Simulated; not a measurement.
# SiHS (quartet): PBE, BLYP, r2SCAN, PBE0, B3LYP, wB97M-V, B2PLYP over vertical spin and charge gaps, cc-pVTZ

Aim: run SiHS (quartet) with these functionals over vertical spin and charge gaps, and hold them against the top wave-function level at the same points.

Program: an electronic-structure code, Gaussian basis. Level of theory: cc-pVTZ, all electrons in the functionals, frozen cores in the correlation of double hybrids and RPA. These are calculated values, not measurements.

The runs, in order: PBE, BLYP, r2SCAN, PBE0, B3LYP, wB97M-V, B2PLYP, at charge 0, quartet; charge 0, doublet; charge 0, sextet; charge 1, triplet; charge 1, quintet (not every functional at every point).

7 further runs of the same task are left out: 4 for a known fault of the program, 3 set aside as unsound or not needed.

### 1 The geometry

The geometry is a PBE0/def2-TZVP stationary point (not a proven minimum).

3 atoms, charge 0, spin multiplicity 4.

Atoms are counted from 1 here; the program's logs count them from 0.

Bond lengths: Si1–S2 2.172 Å, Si1–H3 1.496 Å. Angles: S2–Si1–H3 117.1°.

No dispersion term is added; wB97M-V holds VV10 nonlocal correlation. B3LYP takes the VWN-RPA correlation.

The geometry shown and the zero of energy belong to the point charge 0, quartet. The yardstick, UCCSDT(Q), and other wave-function levels (R restricted, U unrestricted, valence and pair active spaces) come from earlier runs.

### 2 PBE, charge 0, quartet

Input file in.yaml:

```yaml
crystal:
  periodic: [false, false, false]
  atoms:
    - {symbol: Si, position_ang: [0.000000, -0.094141, 1.124038]}
    - {symbol: S, position_ang: [0.000000, 0.044996, -1.043902]}
    - {symbol: H, position_ang: [0.000000, 1.191747, 1.888549]}
basis:
  gaussian: {orbitals: cc-pVTZ}
magnetization: {spin_polarized: true, initial_magnetization: 3}
hamiltonian: {xc: {name: PBE}}
output: {orbitals: {seedname: orbitals}}
```

The run is started by

```bash
$ dft run in.yaml --threads 1 --pin off --events-out ev --progress --plain --max-ram 4096MiB --backend cpu
```

The program printed (excerpt; [...] marks lines left out):

```text
Functional definition: PBE
  name "PBE"
  cite "Perdew, Burke & Ernzerhof, Phys. Rev. Lett. 77, 3865 (1996) doi:10.1103/PhysRevLett.77.3865"
  parent pbe
[...]
603 factors; their error is unknown
[...]
mean field -18717.76340740 eV, -687.8651178661 hartree, gradient 8.7e-6 eV, S^2 3.756316; 4 other end points of the search recorded, 0 dependent functions left out
reference -18717.76343736 eV, -687.8651189672 hartree; 17, 14 occupied and 65, 68 virtual orbitals, 603 factors
Total energy: -18717.76343736 eV, -687.8651189672 hartree
```

Wall time 5.5 s (1 thread of AMD EPYC 7R13, shared host).

From the report: ⟨S²⟩ of the determinant 3.756 (pure quartet: 3.75).

### 3 PBE, charge 0, doublet

in.yaml, as its differences from that of step 2:

```diff
@@ -8,3 +8,3 @@
   gaussian: {orbitals: cc-pVTZ}
-magnetization: {spin_polarized: true, initial_magnetization: 3}
+magnetization: {spin_polarized: true, initial_magnetization: 1}
 hamiltonian: {xc: {name: PBE}}
```

Launched as before.

The program printed (excerpt; [...] marks lines left out):

```text
Functional definition: PBE
  name "PBE"
  cite "Perdew, Burke & Ernzerhof, Phys. Rev. Lett. 77, 3865 (1996) doi:10.1103/PhysRevLett.77.3865"
  parent pbe
[...]
603 factors; their error is unknown
[...]
mean field -18720.02201610 eV, -687.9481202050 hartree, gradient 2.1e-5 eV, S^2 0.755007; 7 other end points of the search recorded, 0 dependent functions left out
reference -18720.02204280 eV, -687.9481211860 hartree; 16, 15 occupied and 66, 67 virtual orbitals, 603 factors
Total energy: -18720.02204280 eV, -687.9481211860 hartree
```

It took 6 s on 1 thread of AMD EPYC 7R13, shared host.

From the report: ⟨S²⟩ of the determinant 0.755 (pure doublet: 0.75).

From charge 0, quartet: -217.9 kJ/mol.

### 4 PBE, charge 0, sextet

in.yaml, as its differences from that of step 3:

```diff
@@ -8,3 +8,3 @@
   gaussian: {orbitals: cc-pVTZ}
-magnetization: {spin_polarized: true, initial_magnetization: 1}
+magnetization: {spin_polarized: true, initial_magnetization: 5}
 hamiltonian: {xc: {name: PBE}}
```

Same command.

The program printed (excerpt; [...] marks lines left out):

```text
Functional definition: PBE
  name "PBE"
  cite "Perdew, Burke & Ernzerhof, Phys. Rev. Lett. 77, 3865 (1996) doi:10.1103/PhysRevLett.77.3865"
  parent pbe
[...]
603 factors; their error is unknown
[...]
mean field -18712.14254994 eV, -687.6585551647 hartree, gradient 5.0e-5 eV, S^2 8.753859; 6 other end points of the search recorded, 0 dependent functions left out
reference -18712.14258100 eV, -687.6585563060 hartree; 18, 13 occupied and 64, 69 virtual orbitals, 603 factors
Total energy: -18712.14258100 eV, -687.6585563060 hartree
```

Run time: 4.5 s. Hardware: 1 thread of AMD EPYC 7R13, shared host.

From the report: ⟨S²⟩ of the determinant 8.754 (pure sextet: 8.75).

From charge 0, quartet: +542.3 kJ/mol.

### 5 PBE, charge 1, triplet

in.yaml, as its differences from that of step 4:

```diff
@@ -8,3 +8,4 @@
   gaussian: {orbitals: cc-pVTZ}
-magnetization: {spin_polarized: true, initial_magnetization: 5}
+total_charge: 1
+magnetization: {spin_polarized: true, initial_magnetization: 2}
 hamiltonian: {xc: {name: PBE}}
```

Same command.

The program printed (excerpt; [...] marks lines left out):

```text
Functional definition: PBE
  name "PBE"
  cite "Perdew, Burke & Ernzerhof, Phys. Rev. Lett. 77, 3865 (1996) doi:10.1103/PhysRevLett.77.3865"
  parent pbe
[...]
603 factors; their error is unknown
[...]
mean field -18710.37260058 eV, -687.5935107254 hartree, gradient 2.9e-6 eV, S^2 2.005492; 4 other end points of the search recorded, 0 dependent functions left out
reference -18710.37263193 eV, -687.5935118773 hartree; 16, 14 occupied and 66, 68 virtual orbitals, 603 factors
Total energy: -18710.37263193 eV, -687.5935118773 hartree
```

Wall time 4 s (1 thread of AMD EPYC 7R13, shared host).

From the report: ⟨S²⟩ of the determinant 2.005 (pure triplet: 2.00).

From charge 0, quartet: +713.1 kJ/mol.

### 6 PBE, charge 1, quintet

in.yaml, as its differences from that of step 5:

```diff
@@ -9,3 +9,3 @@
 total_charge: 1
-magnetization: {spin_polarized: true, initial_magnetization: 2}
+magnetization: {spin_polarized: true, initial_magnetization: 4}
 hamiltonian: {xc: {name: PBE}}
```

The command is unchanged.

The program printed (excerpt; [...] marks lines left out):

```text
Functional definition: PBE
  name "PBE"
  cite "Perdew, Burke & Ernzerhof, Phys. Rev. Lett. 77, 3865 (1996) doi:10.1103/PhysRevLett.77.3865"
  parent pbe
[...]
603 factors; their error is unknown
[...]
mean field -18707.44958816 eV, -687.4860920003 hartree, gradient 2.3e-5 eV, S^2 6.005182; 4 other end points of the search recorded, 0 dependent functions left out
reference -18707.44962028 eV, -687.4860931806 hartree; 17, 13 occupied and 65, 69 virtual orbitals, 603 factors
Total energy: -18707.44962028 eV, -687.4860931806 hartree
```

It took 4.3 s on 1 thread of AMD EPYC 7R13, shared host.

From the report: ⟨S²⟩ of the determinant 6.005 (pure quintet: 6.00).

From charge 0, quartet: +995.1 kJ/mol.

### 7 BLYP, charge 0, quartet

in.yaml, as its differences from that of step 6:

```diff
@@ -8,5 +8,3 @@
   gaussian: {orbitals: cc-pVTZ}
-total_charge: 1
-magnetization: {spin_polarized: true, initial_magnetization: 4}
-hamiltonian: {xc: {name: PBE}}
-output: {orbitals: {seedname: orbitals}}
+magnetization: {spin_polarized: true, initial_magnetization: 3}
+hamiltonian: {xc: {name: BLYP}}
```

The command is unchanged.

The program printed (excerpt; [...] marks lines left out):

```text
Functional definition: BLYP
  name "BLYP"
  cite "Becke, Phys. Rev. A 38, 3098 (1988) doi:10.1103/PhysRevA.38.3098"
  cite "Lee, Yang & Parr, Phys. Rev. B 37, 785 (1988) doi:10.1103/PhysRevB.37.785"
[...]
603 factors; their error is unknown
[...]
mean field -18726.43257015 eV, -688.1837037213 hartree, gradient 8.4e-6 eV, S^2 3.755137; 5 other end points of the search recorded, 0 dependent functions left out
reference -18726.43282541 eV, -688.1837131019 hartree; 17, 14 occupied and 65, 68 virtual orbitals, 603 factors
Total energy: -18726.43282541 eV, -688.1837131019 hartree
```

Run time: 6.5 s. Hardware: 1 thread of AMD EPYC 7R13, shared host.

From the report: ⟨S²⟩ of the determinant 3.755 (pure quartet: 3.75).

### 8 BLYP, charge 1, triplet

in.yaml, as its differences from that of step 7:

```diff
@@ -8,3 +8,4 @@
   gaussian: {orbitals: cc-pVTZ}
-magnetization: {spin_polarized: true, initial_magnetization: 3}
+total_charge: 1
+magnetization: {spin_polarized: true, initial_magnetization: 2}
 hamiltonian: {xc: {name: BLYP}}
```

The command is unchanged.

The program printed (excerpt; [...] marks lines left out):

```text
Functional definition: BLYP
  name "BLYP"
  cite "Becke, Phys. Rev. A 38, 3098 (1988) doi:10.1103/PhysRevA.38.3098"
  cite "Lee, Yang & Parr, Phys. Rev. B 37, 785 (1988) doi:10.1103/PhysRevB.37.785"
[...]
603 factors; their error is unknown
[...]
mean field -18719.30854867 eV, -687.9219007606 hartree, gradient 4.5e-6 eV, S^2 2.004872; 4 other end points of the search recorded, 0 dependent functions left out
reference -18719.30881892 eV, -687.9219106922 hartree; 16, 14 occupied and 66, 68 virtual orbitals, 603 factors
Total energy: -18719.30881892 eV, -687.9219106922 hartree
```

It took 4 s on 1 thread of AMD EPYC 7R13, shared host.

From the report: ⟨S²⟩ of the determinant 2.005 (pure triplet: 2.00).

From charge 0, quartet: +687.4 kJ/mol.

### 9 r2SCAN, charge 0, quartet

in.yaml, as its differences from that of step 8:

```diff
@@ -8,4 +8,3 @@
   gaussian: {orbitals: cc-pVTZ}
-total_charge: 1
-magnetization: {spin_polarized: true, initial_magnetization: 2}
-hamiltonian: {xc: {name: BLYP}}
+magnetization: {spin_polarized: true, initial_magnetization: 3}
+hamiltonian: {xc: {name: r2SCAN}}
```

Same command.

The program printed (excerpt; [...] marks lines left out):

```text
Functional definition: r2SCAN
  name "r2SCAN"
  cite "Furness, Kaplan, Ning, Perdew & Sun, J. Phys. Chem. Lett. 11, 8208 (2020) doi:10.1021/acs.jpclett.0c02405"
  cite "Furness, Kaplan, Ning, Perdew & Sun, J. Phys. Chem. Lett. 11, 9248 (2020) doi:10.1021/acs.jpclett.0c03077"
  parent r2scan
[...]
603 factors; their error is unknown
[...]
mean field -18725.14254174 eV, -688.1362960513 hartree, gradient 4.9e-6 eV, S^2 3.763467; 4 other end points of the search recorded, 0 dependent functions left out
reference -18725.14255197 eV, -688.1362964274 hartree; 17, 14 occupied and 65, 68 virtual orbitals, 603 factors
Total energy: -18725.14255197 eV, -688.1362964274 hartree
```

Wall time 14 s (1 thread of AMD EPYC 7R13, shared host).

From the report: ⟨S²⟩ of the determinant 3.763 (pure quartet: 3.75).

### 10 r2SCAN, charge 0, doublet

in.yaml, as its differences from that of step 9:

```diff
@@ -8,3 +8,3 @@
   gaussian: {orbitals: cc-pVTZ}
-magnetization: {spin_polarized: true, initial_magnetization: 3}
+magnetization: {spin_polarized: true, initial_magnetization: 1}
 hamiltonian: {xc: {name: r2SCAN}}
```

The command is unchanged.

The program printed (excerpt; [...] marks lines left out):

```text
Functional definition: r2SCAN
  name "r2SCAN"
  cite "Furness, Kaplan, Ning, Perdew & Sun, J. Phys. Chem. Lett. 11, 8208 (2020) doi:10.1021/acs.jpclett.0c02405"
  cite "Furness, Kaplan, Ning, Perdew & Sun, J. Phys. Chem. Lett. 11, 9248 (2020) doi:10.1021/acs.jpclett.0c03077"
  parent r2scan
[...]
603 factors; their error is unknown
[...]
mean field -18727.13419905 eV, -688.2094881077 hartree, gradient 6.3e-5 eV, S^2 0.761584; 4 other end points of the search recorded, 0 dependent functions left out
reference -18727.13420862 eV, -688.2094884595 hartree; 16, 15 occupied and 66, 67 virtual orbitals, 603 factors
Total energy: -18727.13420862 eV, -688.2094884595 hartree
```

Run time: 6.5 s. Hardware: 1 thread of AMD EPYC 7R13, shared host.

From the report: ⟨S²⟩ of the determinant 0.762 (pure doublet: 0.75).

From charge 0, quartet: -192.2 kJ/mol.

### 11 r2SCAN, charge 0, sextet

in.yaml, as its differences from that of step 10:

```diff
@@ -8,3 +8,4 @@
   gaussian: {orbitals: cc-pVTZ}
-magnetization: {spin_polarized: true, initial_magnetization: 1}
+magnetization: {spin_polarized: true, initial_magnetization: 5}
 hamiltonian: {xc: {name: r2SCAN}}
+output: {forces: true}
```

Launched as before.

The program printed:

```text
Functional definition: r2SCAN
  name "r2SCAN"
  cite "Furness, Kaplan, Ning, Perdew & Sun, J. Phys. Chem. Lett. 11, 8208 (2020) doi:10.1021/acs.jpclett.0c02405"
  cite "Furness, Kaplan, Ning, Perdew & Sun, J. Phys. Chem. Lett. 11, 9248 (2020) doi:10.1021/acs.jpclett.0c03077"
  parent r2scan
  parameter k0 = 0.174
  parameter k1 = 0.065
  parameter a1 = 4.9479
  exchange = r2scan_x(k0 = k0, k1 = k1, a1 = a1)
  correlation = r2scan_c
603 factors; their error is unknown
mean field evaluation 1: about -18717.5483 eV, gradient 1.4e1 eV
mean field evaluation 2: about -18707.8965 eV, gradient 3.2e1 eV
mean field evaluation 4: about -18719.4660 eV, gradient 2.5e0 eV
mean field evaluation 8: about -18719.5196 eV, gradient 1.5e-1 eV
mean field evaluation 16: about -18719.4853 eV, gradient 3.0e-4 eV
mean field evaluation 32: about -18718.3923 eV, gradient 7.5e0 eV
mean field -18719.48532620 eV, -687.9283972148 hartree, gradient 4.0e-5 eV, S^2 8.757940; 3 other end points of the search recorded, 0 dependent functions left out
the calculation of the forces begins
reference -18719.48533650 eV, -687.9283975936 hartree; 18, 13 occupied and 64, 69 virtual orbitals, 603 factors
Total energy: -18719.48533650 eV, -687.9283975936 hartree
Atom 0 at     0.000000    -0.094141     1.124038 Å, force    -0.000000     0.366501     5.551918 eV/Å
Atom 1 at     0.000000     0.044996    -1.043902 Å, force     0.000000    -0.175525    -6.430053 eV/Å
Atom 2 at     0.000000     1.191747     1.888549 Å, force    -0.000000    -0.190976     0.878135 eV/Å
Dipole moment:    -0.000000    -0.075803    -0.630144 e Å
```

Run time: 6 s. Hardware: 1 thread of AMD EPYC 7R13, shared host.

From the report: ⟨S²⟩ of the determinant 8.758 (pure sextet: 8.75).

From charge 0, quartet: +545.8 kJ/mol.

### 12 r2SCAN, charge 1, triplet

in.yaml, as its differences from that of step 11:

```diff
@@ -8,4 +8,4 @@
   gaussian: {orbitals: cc-pVTZ}
-magnetization: {spin_polarized: true, initial_magnetization: 5}
+total_charge: 1
+magnetization: {spin_polarized: true, initial_magnetization: 2}
 hamiltonian: {xc: {name: r2SCAN}}
-output: {forces: true}
```

The command is unchanged.

The program printed (excerpt; [...] marks lines left out):

```text
Functional definition: r2SCAN
  name "r2SCAN"
  cite "Furness, Kaplan, Ning, Perdew & Sun, J. Phys. Chem. Lett. 11, 8208 (2020) doi:10.1021/acs.jpclett.0c02405"
  cite "Furness, Kaplan, Ning, Perdew & Sun, J. Phys. Chem. Lett. 11, 9248 (2020) doi:10.1021/acs.jpclett.0c03077"
  parent r2scan
[...]
603 factors; their error is unknown
[...]
mean field -18717.57897633 eV, -687.8583401495 hartree, gradient 9.1e-7 eV, S^2 2.011958; 4 other end points of the search recorded, 0 dependent functions left out
reference -18717.57898697 eV, -687.8583405403 hartree; 16, 14 occupied and 66, 68 virtual orbitals, 603 factors
Total energy: -18717.57898697 eV, -687.8583405403 hartree
```

It took 11 s on 1 thread of AMD EPYC 7R13, shared host.

From the report: ⟨S²⟩ of the determinant 2.012 (pure triplet: 2.00).

From charge 0, quartet: +729.8 kJ/mol.

### 13 r2SCAN, charge 1, quintet

in.yaml, as its differences from that of step 12:

```diff
@@ -9,3 +9,3 @@
 total_charge: 1
-magnetization: {spin_polarized: true, initial_magnetization: 2}
+magnetization: {spin_polarized: true, initial_magnetization: 4}
 hamiltonian: {xc: {name: r2SCAN}}
```

Same command.

The program printed (excerpt; [...] marks lines left out):

```text
Functional definition: r2SCAN
  name "r2SCAN"
  cite "Furness, Kaplan, Ning, Perdew & Sun, J. Phys. Chem. Lett. 11, 8208 (2020) doi:10.1021/acs.jpclett.0c02405"
  cite "Furness, Kaplan, Ning, Perdew & Sun, J. Phys. Chem. Lett. 11, 9248 (2020) doi:10.1021/acs.jpclett.0c03077"
  parent r2scan
[...]
603 factors; their error is unknown
[...]
mean field -18714.82216735 eV, -687.7570292880 hartree, gradient 6.7e-5 eV, S^2 6.010603; 0 other end points of the search recorded, 0 dependent functions left out
reference -18714.82217854 eV, -687.7570296992 hartree; 17, 13 occupied and 65, 69 virtual orbitals, 603 factors
Total energy: -18714.82217854 eV, -687.7570296992 hartree
```

Wall time 3.3 s (1 thread of AMD EPYC 7R13, shared host).

From the report: ⟨S²⟩ of the determinant 6.011 (pure quintet: 6.00).

From charge 0, quartet: +995.8 kJ/mol.

### 14 PBE0, charge 0, quartet

in.yaml, as its differences from that of step 13:

```diff
@@ -8,4 +8,4 @@
   gaussian: {orbitals: cc-pVTZ}
-total_charge: 1
-magnetization: {spin_polarized: true, initial_magnetization: 4}
-hamiltonian: {xc: {name: r2SCAN}}
+magnetization: {spin_polarized: true, initial_magnetization: 3}
+hamiltonian: {xc: {name: PBE0}}
+output: {orbitals: {seedname: orbitals}}
```

Same command.

The program printed (excerpt; [...] marks lines left out):

```text
Functional definition: PBE0
  name "PBE0"
  cite "Adamo & Barone, J. Chem. Phys. 110, 6158 (1999) doi:10.1063/1.478522"
  cite "Perdew, Burke & Ernzerhof, Phys. Rev. Lett. 77, 3865 (1996) doi:10.1103/PhysRevLett.77.3865"
  parent pbe
[...]
628 factors; their error is unknown
[...]
mean field -18719.43070958 eV, -687.9263900914 hartree, gradient 6.3e-6 eV, S^2 3.759009; 2 other end points of the search recorded, 0 dependent functions left out
reference -18719.43073215 eV, -687.9263909208 hartree; 17, 14 occupied and 65, 68 virtual orbitals, 628 factors
Total energy: -18719.43073215 eV, -687.9263909208 hartree
```

Run time: 7.5 s. Hardware: 1 thread of AMD EPYC 7R13, shared host.

From the report: ⟨S²⟩ of the determinant 3.759 (pure quartet: 3.75).

The fields below are evaluated on a grid from the run's orbitals.

Frontier orbitals at PBE0/cc-pVTZ (alpha spin), with the share of their density that lies nearest to each atom:

| orbital | energy (eV) | lies on |
| --- | --- | --- |
| HOMO | -5.51 | Si1 74 %; S2 14 %; H3 12 % |
| LUMO | -0.38 | Si1 46 %; S2 31 %; H3 23 % |

ELF in a plane through or near 3 of the atoms.

Ten even steps from ' ' (0.00) to '@' (1.00):
```
                                                        
                          ....::....                    
                        ::--++++++--::                  
                      ..--++######++--                  
        ..::----::....::==**%%%%##**==..                
      ..--++++++++::::--++****####**==..                
    ..==**##%%%%%%**++++==..::::..----::                
    ..++##%%@@@@%%######==::**##..::==--::..            
    ::**%%@@@@@@%%##%%%%==..##%%..==####++--..          
    ::**%%@@%%==..::##%%++::++==--##@@@@%%##--..        
    ::**%%%%**::**--++%%%%++..++@@@@@@@@@@@@##::        
    ..++##%%**--==--**%%##++--**@@@@@@@@@@@@%%--        
    ..==**%%%%##==**%%%%##==::++@@@@@@@@@@@@##::        
      --++##%%%%@@@@@@%%**::..--##@@@@@@@@%%++..        
      ..--++##%%%%%%%%##==..    --**%%%%##==..          
        ..--++**####**++--        ::====::..            
          ..::====++==--..                              
            ....::::::..                                
                                                        
                                                        
```
The map spans 8.6 Å across and 6.4 Å up, centred on the molecule. Atoms in the plane (x, y in Å): Si1 (0.3, 0.6), S2 (-1.7, -0.2), H3 (1.4, -0.4).

log10 of the density (e/Å³) in the same plane.

Ten even steps from '0' (-4.0) to '9' (2.0):
```
0000000001112222221100000000
0000000111222233222110000000
0000111222233344333221100000
0001122223334444443321100000
0012223333444555544322100000
0112333444445555554332110000
1123444555555677655433210000
1223455666666798655443221000
1234556666666699765543321000
1234566677666687666544321000
1234566798766556666654321000
1234566787666555666654321000
1234556666665555556544321000
1223455666655444455443221000
0123344555544333333332210000
0112334444443322333222110000
0012233333333222222211100000
0001122233222211111110000000
0000011111111000000000000000
0000000011000000000000000000
```
The map spans 8.6 Å across and 6.4 Å up, centred on the molecule. Atoms in the plane (x, y in Å): Si1 (0.3, 0.6), S2 (-1.7, -0.2), H3 (1.4, -0.4).

On the surface of density 0.002 e/bohr³ the electrostatic potential runs from -0.36 to 1.17 V.

The spin density lies nearest to Si1 50 %; S2 41 %; H3 9 %.

### 15 PBE0, charge 0, doublet

in.yaml, as its differences from that of step 14:

```diff
@@ -8,3 +8,3 @@
   gaussian: {orbitals: cc-pVTZ}
-magnetization: {spin_polarized: true, initial_magnetization: 3}
+magnetization: {spin_polarized: true, initial_magnetization: 1}
 hamiltonian: {xc: {name: PBE0}}
```

Launched as before.

The program printed (excerpt; [...] marks lines left out):

```text
Functional definition: PBE0
  name "PBE0"
  cite "Adamo & Barone, J. Chem. Phys. 110, 6158 (1999) doi:10.1063/1.478522"
  cite "Perdew, Burke & Ernzerhof, Phys. Rev. Lett. 77, 3865 (1996) doi:10.1103/PhysRevLett.77.3865"
  parent pbe
[...]
628 factors; their error is unknown
[...]
mean field -18721.40798164 eV, -687.9990534993 hartree, gradient 2.2e-5 eV, S^2 0.761765; 4 other end points of the search recorded, 0 dependent functions left out
reference -18721.40800192 eV, -687.9990542446 hartree; 16, 15 occupied and 66, 67 virtual orbitals, 628 factors
Total energy: -18721.40800192 eV, -687.9990542446 hartree
```

Run time: 3.1 s. Hardware: 1 thread of AMD EPYC 7R13, shared host.

From the report: ⟨S²⟩ of the determinant 0.762 (pure doublet: 0.75).

From charge 0, quartet: -190.8 kJ/mol.

(Continued in part 2 of 3.)
